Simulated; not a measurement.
**MgF (doublet): inputs that go wrong at distance F1–Mg2 = 1.764 Å**

2 inputs are run for MgF (doublet) as typed; the log has to tell whether the result can be used and what must change.

Computed with an electronic-structure code, Gaussian basis. Level: the settings change from run to run.

28 further runs of the same task are left out: 14 for a known fault of the program, 9 that didn't finish, 5 set aside as unsound or not needed. Runs told in other sessions of the task aren't counted.

## (1) The geometry

The geometry derives from a PBE0/def2-TZVP stationary point (not a proven minimum). One bond is set to the value named and the two fragments are kept rigid.

2 atoms, charge 0, spin multiplicity 2.

Atoms are counted from 1 here; the program's logs count them from 0.

Bond lengths: F1–Mg2 1.764 Å.

## (2) Input 1

File in.yaml:

```yaml
crystal:
  periodic: [false, false, false]
  atoms:
    - {symbol: F, position_ang: [0.000000, 0.000000, 0.000000]}
    - {symbol: Mg, position_ang: [0.000000, 0.000000, 1.763800]}
basis:
  gaussian: {orbitals: "6-31++G**"}
magnetization: {spin_polarized: false, initial_magnetization: 1}
correlation: {method: sc_nevpt2, electrons: all, active_space: {window: {electrons: 3, orbitals: 3}, states: [{multiplicity: 2, irrep: Sigma, weights: [1]}]}}
```

Launch:

```bash
$ dft run in.yaml --threads 1 --pin off --events-out ev --progress --plain --max-ram 2393MiB
```

The log of the run:

```text
Functional definition: HF
  name "HF"
  cite "Fock, Z. Phys. 61, 126 (1930) doi:10.1007/BF01340294"
  parent pbe
  exchange = exact_x
  correlation = 0
593 factors; integrals over basis functions are off by at most 8.5e-8 eV
mean field evaluation 1: about -8136.2409 eV, gradient 3.4e1 eV
mean field evaluation 2: about -8136.2691 eV, gradient 3.4e1 eV
mean field evaluation 4: about -8138.7183 eV, gradient 1.1e0 eV
mean field evaluation 8: about -8138.7447 eV, gradient 2.8e-1 eV
mean field -8138.74578874 eV, -299.0933910963 hartree, gradient 1.9e-6 eV, S^2 0.750000; 0 other end points of the search recorded, 0 dependent functions left out
reference -8138.74578874 eV, -299.0933910963 hartree; 11, 10 occupied and 31, 32 virtual orbitals, 593 factors
Error: the irrep Sigma is not accepted for these orbitals, which take A1, B1, B2, A2, or 1 to 4
```

Run time: 0.27 s. Hardware: 1 thread of INTEL XEON PLATINUM 8581C at 2.30GHz, shared host.

What is wrong: The run stopped with an error. The symmetry label isn't among those of the (sub)group in which the program labels its orbitals. Fix: name an irrep that the log lists.

## (3) Input 2

File in.yaml:

```yaml
crystal:
  periodic: [false, false, false]
  atoms:
    - {symbol: F, position_ang: [0.000000, 0.000000, 0.000000]}
    - {symbol: Mg, position_ang: [0.000000, 0.000000, 1.763800]}
basis:
  gaussian: {orbitals: 6-31G}
magnetization: {spin_polarized: false, initial_magnetization: 2}
correlation: {method: fic_mrcisd_q_relaxed, electrons: outside_noble_gas, active_space: {window: {electrons: 7, orbitals: 4}, states: [{multiplicity: 2, weights: [1, 1, 1, 1]}]}}
accuracy: high
```

Launched as before.

The log of the run:

```text
Error: a molecule whose nuclei and cores have a total charge of 21 cannot have a net charge of 0 together with 2 unpaired electrons
```

Wall time 0.03 s (1 thread of INTEL XEON PLATINUM 8581C at 2.30GHz, shared host).

What is wrong: The run was refused. The number of unpaired electrons doesn't fit the electron count. To mend it, make charge and initial_magnetization agree.

## (4) How the runs ended

```
input                         level                ended                                                                                            cause    time
    1         NEVPT2(3,3)/6-31++G**  stopped by an error  the symmetry label isn't among those of the (sub)group in which the program labels its orbitals  0.27 s
    2  MRCISD+Q(relaxed)(7,4)/6-31G              refused                                  the number of unpaired electrons doesn't fit the electron count  0.03 s
```

1 stopped by an error, 1 refused.

Hardware used for the timed run behind this: one thread of Intel Xeon Platinum 8581C. The machine was shared, and the program was a development build.
